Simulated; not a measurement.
**CHOSi (quartet): PBE, BLYP, r2SCAN, B97M-V, PBE0, B3LYP over vertical spin and charge gaps, def2-QZVPP**

How well do these functionals follow the top wave-function level for CHOSi (quartet) over vertical spin and charge gaps?

Method: def2-QZVPP, all electrons in the functionals; program: unnamed code, Gaussian basis.

The runs, in order: PBE, BLYP, r2SCAN, B97M-V, PBE0, B3LYP, at charge 0, quartet; charge 0, doublet; charge 0, sextet; charge 1, triplet; charge 1, quintet.

## 1. The system

The geometry is a PBE0/def2-TZVP stationary point (not a proven minimum).

4 atoms, charge 0, spin multiplicity 4.

Atoms are counted from 1 here; the program's logs count them from 0.

Bond lengths: C1–Si2 1.820 Å, C1–H4 1.084 Å, Si2–O3 1.530 Å. Angles: Si2–C1–H4 150.6°, C1–Si2–O3 122.3°.

As a file:

```xyz
4

C     0.0000   -0.2316    1.6429
Si    0.0000    0.4195   -0.0561
O     0.0000   -0.4954   -1.2818
H     0.0000   -1.0665    2.3344
```

No dispersion term is added; B97M-V holds VV10 nonlocal correlation. B3LYP takes the VWN-RPA correlation.

The geometry shown and the zero of energy belong to the point charge 0, quartet. The yardstick, UCCSD(T), and other wave-function levels (R restricted, U unrestricted, valence and pair active spaces) come from earlier runs.

## 2. PBE, charge 0, quartet

Contents of in.yaml:

```yaml
crystal:
  periodic: [false, false, false]
  atoms:
    - {symbol: C, position_ang: [0.000000, -0.231556, 1.642911]}
    - {symbol: Si, position_ang: [0.000000, 0.419511, -0.056146]}
    - {symbol: O, position_ang: [0.000000, -0.495400, -1.281834]}
    - {symbol: H, position_ang: [0.000000, -1.066454, 2.334393]}
basis:
  gaussian: {orbitals: "def2-QZVPP.json"}
magnetization: {spin_polarized: true, initial_magnetization: 3}
hamiltonian: {xc: {name: PBE}}
output: {orbitals: {seedname: orbitals}}
```

Run with:

```sh
> dft run in.yaml --threads 1 --pin off --events-out ev --progress --plain --max-ram 2393MiB
```

The program printed (excerpt; [...] marks lines left out):

```text
Functional definition: PBE
  name "PBE"
  cite "Perdew, Burke & Ernzerhof, Phys. Rev. Lett. 77, 3865 (1996) doi:10.1103/PhysRevLett.77.3865"
  parent pbe
[...]
764 factors; their error is unknown
[...]
mean field -10967.98377039 eV, -403.0659691956 hartree, gradient 1.9e-5 eV, S^2 3.758094; 0 other end points of the search recorded, 0 dependent functions left out
reference -10967.98381112 eV, -403.0659706922 hartree; 16, 13 occupied and 198, 201 virtual orbitals, 764 factors
Total energy: -10967.98381112 eV, -403.0659706922 hartree
```

Wall time 4.5 s (1 thread of Arm Neoverse V2, shared host).

From the report: ⟨S²⟩ of the determinant 3.758 (pure quartet: 3.75).

## 3. PBE, charge 0, doublet

in.yaml: that of step 2 with these lines changed.

```diff
@@ -9,3 +9,3 @@
   gaussian: {orbitals: "def2-QZVPP.json"}
-magnetization: {spin_polarized: true, initial_magnetization: 3}
+magnetization: {spin_polarized: true, initial_magnetization: 1}
 hamiltonian: {xc: {name: PBE}}
```

The command is unchanged.

The program printed (excerpt; [...] marks lines left out):

```text
Functional definition: PBE
  name "PBE"
  cite "Perdew, Burke & Ernzerhof, Phys. Rev. Lett. 77, 3865 (1996) doi:10.1103/PhysRevLett.77.3865"
  parent pbe
[...]
764 factors; their error is unknown
[...]
mean field -10967.76677193 eV, -403.0579946490 hartree, gradient 3.7e-5 eV, S^2 1.743420; 14 other end points of the search recorded, 0 dependent functions left out
reference -10967.76681158 eV, -403.0579961061 hartree; 15, 14 occupied and 199, 200 virtual orbitals, 764 factors
Total energy: -10967.76681158 eV, -403.0579961061 hartree
```

Run time: 45 s. Hardware: 1 thread of Arm Neoverse V2, shared host; peak memory 0.5 GiB.

From the report: ⟨S²⟩ of the determinant 1.743 (pure doublet: 0.75). The determinant is far from a pure spin state, so its energy mixes those of several spin states (harmless only where they are near-degenerate, as at dissociation).

From charge 0, quartet: +0.217 eV.

## 4. PBE, charge 0, sextet

in.yaml: that of step 3 with these lines changed.

```diff
@@ -9,3 +9,3 @@
   gaussian: {orbitals: "def2-QZVPP.json"}
-magnetization: {spin_polarized: true, initial_magnetization: 1}
+magnetization: {spin_polarized: true, initial_magnetization: 5}
 hamiltonian: {xc: {name: PBE}}
```

Launched as before.

The program printed (excerpt; [...] marks lines left out):

```text
Functional definition: PBE
  name "PBE"
  cite "Perdew, Burke & Ernzerhof, Phys. Rev. Lett. 77, 3865 (1996) doi:10.1103/PhysRevLett.77.3865"
  parent pbe
[...]
764 factors; their error is unknown
[...]
mean field -10962.60412604 eV, -402.8682709121 hartree, gradient 5.9e-6 eV, S^2 8.758498; 6 other end points of the search recorded, 0 dependent functions left out
reference -10962.60417000 eV, -402.8682725276 hartree; 17, 12 occupied and 197, 202 virtual orbitals, 764 factors
Total energy: -10962.60417000 eV, -402.8682725276 hartree
```

It took 22 s on 1 thread of Arm Neoverse V2, shared host; peak memory 0.45 GiB.

From the report: ⟨S²⟩ of the determinant 8.758 (pure sextet: 8.75).

From charge 0, quartet: +5.380 eV.

## 5. PBE, charge 1, triplet

in.yaml: that of step 4 with these lines changed.

```diff
@@ -9,3 +9,4 @@
   gaussian: {orbitals: "def2-QZVPP.json"}
-magnetization: {spin_polarized: true, initial_magnetization: 5}
+total_charge: 1
+magnetization: {spin_polarized: true, initial_magnetization: 2}
 hamiltonian: {xc: {name: PBE}}
```

Launched as before.

The program printed (excerpt; [...] marks lines left out):

```text
Functional definition: PBE
  name "PBE"
  cite "Perdew, Burke & Ernzerhof, Phys. Rev. Lett. 77, 3865 (1996) doi:10.1103/PhysRevLett.77.3865"
  parent pbe
[...]
764 factors; their error is unknown
[...]
mean field -10958.34020533 eV, -402.7115747160 hartree, gradient 2.8e-5 eV, S^2 2.029563; 11 other end points of the search recorded, 0 dependent functions left out
reference -10958.34024578 eV, -402.7115762025 hartree; 15, 13 occupied and 199, 201 virtual orbitals, 764 factors
Total energy: -10958.34024578 eV, -402.7115762025 hartree
```

It took 23 s on 1 thread of Arm Neoverse V2, shared host; peak memory 0.41 GiB.

From the report: ⟨S²⟩ of the determinant 2.030 (pure triplet: 2.00).

From charge 0, quartet: +9.644 eV.

## 6. PBE, charge 1, quintet

in.yaml: that of step 5 with these lines changed.

```diff
@@ -10,3 +10,3 @@
 total_charge: 1
-magnetization: {spin_polarized: true, initial_magnetization: 2}
+magnetization: {spin_polarized: true, initial_magnetization: 4}
 hamiltonian: {xc: {name: PBE}}
```

Same command.

The program printed (excerpt; [...] marks lines left out):

```text
Functional definition: PBE
  name "PBE"
  cite "Perdew, Burke & Ernzerhof, Phys. Rev. Lett. 77, 3865 (1996) doi:10.1103/PhysRevLett.77.3865"
  parent pbe
[...]
764 factors; their error is unknown
[...]
mean field -10956.55921076 eV, -402.6461243728 hartree, gradient 6.2e-6 eV, S^2 6.007140; 7 other end points of the search recorded, 0 dependent functions left out
reference -10956.55925281 eV, -402.6461259183 hartree; 16, 12 occupied and 198, 202 virtual orbitals, 764 factors
Total energy: -10956.55925281 eV, -402.6461259183 hartree
```

It took 15 s on 1 thread of Arm Neoverse V2, shared host; peak memory 0.39 GiB.

From the report: ⟨S²⟩ of the determinant 6.007 (pure quintet: 6.00).

From charge 0, quartet: +11.425 eV.

## 7. BLYP, charge 0, quartet

in.yaml: that of step 6 with these lines changed.

```diff
@@ -9,5 +9,3 @@
   gaussian: {orbitals: "def2-QZVPP.json"}
-total_charge: 1
-magnetization: {spin_polarized: true, initial_magnetization: 4}
-hamiltonian: {xc: {name: PBE}}
-output: {orbitals: {seedname: orbitals}}
+magnetization: {spin_polarized: true, initial_magnetization: 3}
+hamiltonian: {xc: {name: BLYP}}
```

Launched as before.

The program printed (excerpt; [...] marks lines left out):

```text
Functional definition: BLYP
  name "BLYP"
  cite "Becke, Phys. Rev. A 38, 3098 (1988) doi:10.1103/PhysRevA.38.3098"
  cite "Lee, Yang & Parr, Phys. Rev. B 37, 785 (1988) doi:10.1103/PhysRevB.37.785"
[...]
764 factors; their error is unknown
[...]
mean field -10975.10610527 eV, -403.3277101744 hartree, gradient 1.8e-5 eV, S^2 3.757872; 0 other end points of the search recorded, 0 dependent functions left out
reference -10975.10640094 eV, -403.3277210404 hartree; 16, 13 occupied and 198, 201 virtual orbitals, 764 factors
Total energy: -10975.10640094 eV, -403.3277210404 hartree
```

Run time: 5.5 s. Hardware: 1 thread of Arm Neoverse V2, shared host.

From the report: ⟨S²⟩ of the determinant 3.758 (pure quartet: 3.75).

## 8. BLYP, charge 0, doublet

in.yaml: that of step 7 with these lines changed.

```diff
@@ -9,3 +9,3 @@
   gaussian: {orbitals: "def2-QZVPP.json"}
-magnetization: {spin_polarized: true, initial_magnetization: 3}
+magnetization: {spin_polarized: true, initial_magnetization: 1}
 hamiltonian: {xc: {name: BLYP}}
```

Same command.

The program printed (excerpt; [...] marks lines left out):

```text
Functional definition: BLYP
  name "BLYP"
  cite "Becke, Phys. Rev. A 38, 3098 (1988) doi:10.1103/PhysRevA.38.3098"
  cite "Lee, Yang & Parr, Phys. Rev. B 37, 785 (1988) doi:10.1103/PhysRevB.37.785"
[...]
764 factors; their error is unknown
[...]
mean field -10974.90582818 eV, -403.3203501273 hartree, gradient 3.3e-5 eV, S^2 1.742553; 13 other end points of the search recorded, 0 dependent functions left out
reference -10974.90612330 eV, -403.3203609726 hartree; 15, 14 occupied and 199, 200 virtual orbitals, 764 factors
Total energy: -10974.90612330 eV, -403.3203609726 hartree
```

Run time: 52 s. Hardware: 1 thread of Arm Neoverse V2, shared host; peak memory 0.5 GiB.

From the report: ⟨S²⟩ of the determinant 1.743 (pure doublet: 0.75). The determinant is far from a pure spin state, so its energy mixes those of several spin states (harmless only where they are near-degenerate, as at dissociation).

From charge 0, quartet: +0.200 eV.

## 9. BLYP, charge 0, sextet

in.yaml: that of step 8 with these lines changed.

```diff
@@ -9,3 +9,3 @@
   gaussian: {orbitals: "def2-QZVPP.json"}
-magnetization: {spin_polarized: true, initial_magnetization: 1}
+magnetization: {spin_polarized: true, initial_magnetization: 5}
 hamiltonian: {xc: {name: BLYP}}
```

Launched as before.

The program printed (excerpt; [...] marks lines left out):

```text
Functional definition: BLYP
  name "BLYP"
  cite "Becke, Phys. Rev. A 38, 3098 (1988) doi:10.1103/PhysRevA.38.3098"
  cite "Lee, Yang & Parr, Phys. Rev. B 37, 785 (1988) doi:10.1103/PhysRevB.37.785"
[...]
764 factors; their error is unknown
[...]
mean field -10969.53125960 eV, -403.1228383751 hartree, gradient 3.8e-6 eV, S^2 8.757649; 5 other end points of the search recorded, 0 dependent functions left out
reference -10969.53155259 eV, -403.1228491420 hartree; 17, 12 occupied and 197, 202 virtual orbitals, 764 factors
Total energy: -10969.53155259 eV, -403.1228491420 hartree
```

Run time: 23 s. Hardware: 1 thread of Arm Neoverse V2, shared host; peak memory 0.45 GiB.

From the report: ⟨S²⟩ of the determinant 8.758 (pure sextet: 8.75).

From charge 0, quartet: +5.575 eV.

## 10. BLYP, charge 1, triplet

in.yaml: that of step 9 with these lines changed.

```diff
@@ -9,3 +9,4 @@
   gaussian: {orbitals: "def2-QZVPP.json"}
-magnetization: {spin_polarized: true, initial_magnetization: 5}
+total_charge: 1
+magnetization: {spin_polarized: true, initial_magnetization: 2}
 hamiltonian: {xc: {name: BLYP}}
```

Same command.

The program printed (excerpt; [...] marks lines left out):

```text
Functional definition: BLYP
  name "BLYP"
  cite "Becke, Phys. Rev. A 38, 3098 (1988) doi:10.1103/PhysRevA.38.3098"
  cite "Lee, Yang & Parr, Phys. Rev. B 37, 785 (1988) doi:10.1103/PhysRevB.37.785"
[...]
764 factors; their error is unknown
[...]
mean field -10965.59871151 eV, -402.9783198981 hartree, gradient 9.3e-6 eV, S^2 2.027679; 13 other end points of the search recorded, 0 dependent functions left out
reference -10965.59900019 eV, -402.9783305071 hartree; 15, 13 occupied and 199, 201 virtual orbitals, 764 factors
Total energy: -10965.59900019 eV, -402.9783305071 hartree
```

Run time: 32 s. Hardware: 1 thread of Arm Neoverse V2, shared host; peak memory 0.49 GiB.

From the report: ⟨S²⟩ of the determinant 2.028 (pure triplet: 2.00).

From charge 0, quartet: +9.507 eV.

## 11. BLYP, charge 1, quintet

in.yaml: that of step 10 with these lines changed.

```diff
@@ -10,3 +10,3 @@
 total_charge: 1
-magnetization: {spin_polarized: true, initial_magnetization: 2}
+magnetization: {spin_polarized: true, initial_magnetization: 4}
 hamiltonian: {xc: {name: BLYP}}
```

The command is unchanged.

The program printed (excerpt; [...] marks lines left out):

```text
Functional definition: BLYP
  name "BLYP"
  cite "Becke, Phys. Rev. A 38, 3098 (1988) doi:10.1103/PhysRevA.38.3098"
  cite "Lee, Yang & Parr, Phys. Rev. B 37, 785 (1988) doi:10.1103/PhysRevB.37.785"
[...]
764 factors; their error is unknown
[...]
mean field -10963.75311541 eV, -402.9104954924 hartree, gradient 4.7e-6 eV, S^2 6.006597; 5 other end points of the search recorded, 0 dependent functions left out
reference -10963.75340143 eV, -402.9105060036 hartree; 16, 12 occupied and 198, 202 virtual orbitals, 764 factors
Total energy: -10963.75340143 eV, -402.9105060036 hartree
```

It took 23 s on 1 thread of Arm Neoverse V2, shared host; peak memory 0.43 GiB.

From the report: ⟨S²⟩ of the determinant 6.007 (pure quintet: 6.00).

From charge 0, quartet: +11.353 eV.

## 12. r2SCAN, charge 0, quartet

in.yaml: that of step 11 with these lines changed.

```diff
@@ -9,4 +9,3 @@
   gaussian: {orbitals: "def2-QZVPP.json"}
-total_charge: 1
-magnetization: {spin_polarized: true, initial_magnetization: 4}
-hamiltonian: {xc: {name: BLYP}}
+magnetization: {spin_polarized: true, initial_magnetization: 3}
+hamiltonian: {xc: {name: r2SCAN}}
```

Same command.

The program printed (excerpt; [...] marks lines left out):

```text
Functional definition: r2SCAN
  name "r2SCAN"
  cite "Furness, Kaplan, Ning, Perdew & Sun, J. Phys. Chem. Lett. 11, 8208 (2020) doi:10.1021/acs.jpclett.0c02405"
  cite "Furness, Kaplan, Ning, Perdew & Sun, J. Phys. Chem. Lett. 11, 9248 (2020) doi:10.1021/acs.jpclett.0c03077"
  parent r2scan
[...]
764 factors; their error is unknown
[...]
mean field -10973.25691255 eV, -403.2597535954 hartree, gradient 2.2e-5 eV, S^2 3.768421; 0 other end points of the search recorded, 0 dependent functions left out
reference -10973.25692817 eV, -403.2597541695 hartree; 16, 13 occupied and 198, 201 virtual orbitals, 764 factors
Total energy: -10973.25692817 eV, -403.2597541695 hartree
```

It took 11 s on 1 thread of Arm Neoverse V2, shared host; peak memory 0.27 GiB.

From the report: ⟨S²⟩ of the determinant 3.768 (pure quartet: 3.75).

## 13. r2SCAN, charge 0, doublet

in.yaml: that of step 12 with these lines changed.

```diff
@@ -9,3 +9,3 @@
   gaussian: {orbitals: "def2-QZVPP.json"}
-magnetization: {spin_polarized: true, initial_magnetization: 3}
+magnetization: {spin_polarized: true, initial_magnetization: 1}
 hamiltonian: {xc: {name: r2SCAN}}
```

Launched as before.

The program printed (excerpt; [...] marks lines left out):

```text
Functional definition: r2SCAN
  name "r2SCAN"
  cite "Furness, Kaplan, Ning, Perdew & Sun, J. Phys. Chem. Lett. 11, 8208 (2020) doi:10.1021/acs.jpclett.0c02405"
  cite "Furness, Kaplan, Ning, Perdew & Sun, J. Phys. Chem. Lett. 11, 9248 (2020) doi:10.1021/acs.jpclett.0c03077"
  parent r2scan
[...]
764 factors; their error is unknown
[...]
mean field -10973.00671453 eV, -403.2505589879 hartree, gradient 5.2e-5 eV, S^2 1.758286; 12 other end points of the search recorded, 0 dependent functions left out
reference -10973.00673008 eV, -403.2505595592 hartree; 15, 14 occupied and 199, 200 virtual orbitals, 764 factors
Total energy: -10973.00673008 eV, -403.2505595592 hartree
```

Run time: 2 min. Hardware: 1 thread of Arm Neoverse V2, shared host; peak memory 0.53 GiB.

From the report: ⟨S²⟩ of the determinant 1.758 (pure doublet: 0.75). The determinant is far from a pure spin state, so its energy mixes those of several spin states (harmless only where they are near-degenerate, as at dissociation).

From charge 0, quartet: +0.250 eV.

## 14. r2SCAN, charge 0, sextet

in.yaml: that of step 13 with these lines changed.

```diff
@@ -9,3 +9,3 @@
   gaussian: {orbitals: "def2-QZVPP.json"}
-magnetization: {spin_polarized: true, initial_magnetization: 1}
+magnetization: {spin_polarized: true, initial_magnetization: 5}
 hamiltonian: {xc: {name: r2SCAN}}
```

Same command.

The program printed (excerpt; [...] marks lines left out):

```text
Functional definition: r2SCAN
  name "r2SCAN"
  cite "Furness, Kaplan, Ning, Perdew & Sun, J. Phys. Chem. Lett. 11, 8208 (2020) doi:10.1021/acs.jpclett.0c02405"
  cite "Furness, Kaplan, Ning, Perdew & Sun, J. Phys. Chem. Lett. 11, 9248 (2020) doi:10.1021/acs.jpclett.0c03077"
  parent r2scan
[...]
764 factors; their error is unknown
[...]
mean field -10968.30192171 eV, -403.0776610408 hartree, gradient 1.7e-6 eV, S^2 8.767323; 2 other end points of the search recorded, 0 dependent functions left out
reference -10968.30193896 eV, -403.0776616748 hartree; 17, 12 occupied and 197, 202 virtual orbitals, 764 factors
Total energy: -10968.30193896 eV, -403.0776616748 hartree
```

It took 42 s on 1 thread of Arm Neoverse V2, shared host; peak memory 0.49 GiB.

From the report: ⟨S²⟩ of the determinant 8.767 (pure sextet: 8.75).

From charge 0, quartet: +4.955 eV.

## 15. r2SCAN, charge 1, triplet

in.yaml: that of step 14 with these lines changed.

```diff
@@ -9,3 +9,4 @@
   gaussian: {orbitals: "def2-QZVPP.json"}
-magnetization: {spin_polarized: true, initial_magnetization: 5}
+total_charge: 1
+magnetization: {spin_polarized: true, initial_magnetization: 2}
 hamiltonian: {xc: {name: r2SCAN}}
```

Same command.

The program printed (excerpt; [...] marks lines left out):

```text
Functional definition: r2SCAN
  name "r2SCAN"
  cite "Furness, Kaplan, Ning, Perdew & Sun, J. Phys. Chem. Lett. 11, 8208 (2020) doi:10.1021/acs.jpclett.0c02405"
  cite "Furness, Kaplan, Ning, Perdew & Sun, J. Phys. Chem. Lett. 11, 9248 (2020) doi:10.1021/acs.jpclett.0c03077"
  parent r2scan
[...]
764 factors; their error is unknown
[...]
mean field -10963.41708015 eV, -402.8981464247 hartree, gradient 1.8e-5 eV, S^2 2.148187; 8 other end points of the search recorded, 0 dependent functions left out
reference -10963.41709423 eV, -402.8981469419 hartree; 15, 13 occupied and 199, 201 virtual orbitals, 764 factors
Total energy: -10963.41709423 eV, -402.8981469419 hartree
```

It took 68 s on 1 thread of Arm Neoverse V2, shared host; peak memory 0.49 GiB.

From the report: ⟨S²⟩ of the determinant 2.148 (pure triplet: 2.00).

From charge 0, quartet: +9.840 eV.

## 16. r2SCAN, charge 1, quintet

in.yaml: that of step 15 with these lines changed.

```diff
@@ -10,3 +10,3 @@
 total_charge: 1
-magnetization: {spin_polarized: true, initial_magnetization: 2}
+magnetization: {spin_polarized: true, initial_magnetization: 4}
 hamiltonian: {xc: {name: r2SCAN}}
```

Same command.

The program printed (excerpt; [...] marks lines left out):

```text
Functional definition: r2SCAN
  name "r2SCAN"
  cite "Furness, Kaplan, Ning, Perdew & Sun, J. Phys. Chem. Lett. 11, 8208 (2020) doi:10.1021/acs.jpclett.0c02405"
  cite "Furness, Kaplan, Ning, Perdew & Sun, J. Phys. Chem. Lett. 11, 9248 (2020) doi:10.1021/acs.jpclett.0c03077"
  parent r2scan
[...]
764 factors; their error is unknown
[...]
mean field -10962.09786851 eV, -402.8496662911 hartree, gradient 1.2e-5 eV, S^2 6.014612; 1 other end points of the search recorded, 0 dependent functions left out
reference -10962.09788322 eV, -402.8496668316 hartree; 16, 12 occupied and 198, 202 virtual orbitals, 764 factors
Total energy: -10962.09788322 eV, -402.8496668316 hartree
```

Run time: 18 s. Hardware: 1 thread of Arm Neoverse V2, shared host; peak memory 0.46 GiB.

From the report: ⟨S²⟩ of the determinant 6.015 (pure quintet: 6.00).

From charge 0, quartet: +11.159 eV.

## 17. B97M-V, charge 0, quartet

in.yaml: that of step 16 with these lines changed.

```diff
@@ -9,4 +9,3 @@
   gaussian: {orbitals: "def2-QZVPP.json"}
-total_charge: 1
-magnetization: {spin_polarized: true, initial_magnetization: 4}
-hamiltonian: {xc: {name: r2SCAN}}
+magnetization: {spin_polarized: true, initial_magnetization: 3}
+hamiltonian: {xc: {name: B97M-V}}
```

The command is unchanged.

The program printed (excerpt; [...] marks lines left out):

```text
Functional definition: B97M-V
  name "B97M-V"
  cite "Mardirossian & Head-Gordon, J. Chem. Phys. 142, 074111 (2015) doi:10.1063/1.4907719"
  cite "Becke, J. Chem. Phys. 107, 8554 (1997) doi:10.1063/1.475007"
  cite "Vydrov & Van Voorhis, J. Chem. Phys. 133, 244103 (2010) doi:10.1063/1.3521275"
  # Of w^i u^j: cxij and so on, Table III.
[...]
  gx(w, u) = cx00 + cx01*u + cx02*u^2 + (cx10 + cx11*u)*w
[...]
  gos(w, u) = cos00 + cos01*u + cos03*u^3 + cos10*w + cos32*w^3*u^2
[...]
      + integral(e_c_pw_mod_opposite_spin*gos(b97_w_opposite, b97_u_opposite)) + vv10(b, c)
764 factors; their error is unknown
[...]
mean field -10972.66399112 eV, -403.2379641348 hartree, gradient 4.6e-5 eV, S^2 3.763815; 0 other end points of the search recorded, 0 dependent functions left out
reference -10972.66404856 eV, -403.2379662459 hartree; 16, 13 occupied and 198, 201 virtual orbitals, 764 factors
Total energy: -10972.66404856 eV, -403.2379662459 hartree
```

Run time: 19 s. Hardware: 1 thread of Arm Neoverse V2, shared host; peak memory 0.33 GiB.

From the report: ⟨S²⟩ of the determinant 3.764 (pure quartet: 3.75).

## 18. B97M-V, charge 0, doublet

in.yaml: that of step 17 with these lines changed.

```diff
@@ -9,3 +9,3 @@
   gaussian: {orbitals: "def2-QZVPP.json"}
-magnetization: {spin_polarized: true, initial_magnetization: 3}
+magnetization: {spin_polarized: true, initial_magnetization: 1}
 hamiltonian: {xc: {name: B97M-V}}
```

Same command.

The program printed (excerpt; [...] marks lines left out):

```text
Functional definition: B97M-V
  name "B97M-V"
  cite "Mardirossian & Head-Gordon, J. Chem. Phys. 142, 074111 (2015) doi:10.1063/1.4907719"
  cite "Becke, J. Chem. Phys. 107, 8554 (1997) doi:10.1063/1.475007"
  cite "Vydrov & Van Voorhis, J. Chem. Phys. 133, 244103 (2010) doi:10.1063/1.3521275"
  # Of w^i u^j: cxij and so on, Table III.
[...]
  gx(w, u) = cx00 + cx01*u + cx02*u^2 + (cx10 + cx11*u)*w
[...]
  gos(w, u) = cos00 + cos01*u + cos03*u^3 + cos10*w + cos32*w^3*u^2
[...]
      + integral(e_c_pw_mod_opposite_spin*gos(b97_w_opposite, b97_u_opposite)) + vv10(b, c)
764 factors; their error is unknown
[...]
mean field -10972.34973631 eV, -403.2264154835 hartree, gradient 5.2e-5 eV, S^2 1.746168; 14 other end points of the search recorded, 0 dependent functions left out
reference -10972.34979290 eV, -403.2264175634 hartree; 15, 14 occupied and 199, 200 virtual orbitals, 764 factors
Total energy: -10972.34979290 eV, -403.2264175634 hartree
```

It took 3.4 min on 1 thread of Arm Neoverse V2, shared host; peak memory 0.64 GiB.

From the report: ⟨S²⟩ of the determinant 1.746 (pure doublet: 0.75). The determinant is far from a pure spin state, so its energy mixes those of several spin states (harmless only where they are near-degenerate, as at dissociation).

From charge 0, quartet: +0.314 eV.

(Continued in part 2 of 2.)
